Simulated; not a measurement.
With r²SCAN in a plane-wave PAW code, Rb in the bcc (W type) structure (Im-3m) relaxes to a = 5.748 Å.

Electronic character: metallic (no gap). Gap from r²SCAN with spin–orbit coupling: none (metallic).

An equation-of-state fit gives a bulk modulus of 2.6 GPa. The relaxed-ion elastic constants in GPa are C11 = 3.0, C12 = 2.4, C44 = 1.8. The elastic constants imply a Debye temperature near 57.3 K.

Measured, for comparison: a (Å) 5.576 [static lattice; 0 K; as given in Gábor I. Csonka, John P. Perdew, Adrienn Ruzsinszky et al., Physical Review B (2009), arXiv:0903.4037] against 5.748; B₀ (GPa) 2.9 [static lattice; 0 K; sources disagree; as given in H. Levämäki, M. P. J. Punkkinen, K. Kokko et al., Physical Review B (2014), arXiv:1402.3671] against 2.6; C11 (GPa) 3.4 [temperature not stated; as given in arXiv:1601.06701] against 3.0. The calculation is for a static lattice.

The cell was relaxed with r²SCAN under the symmetry of its start. As this level gives no gap, shear constants depend on the k-mesh and smearing (Fermi–Dirac, 0.1 eV here). Scalar-relativistic: spin–orbit coupling is off unless named, which matters more the heavier the elements.

Potentials: the earlier of the program's two PAW sets. The files were generated under PBE; for other functionals the program regenerates the frozen cores, and for LDA and PBEsol the local potential too.
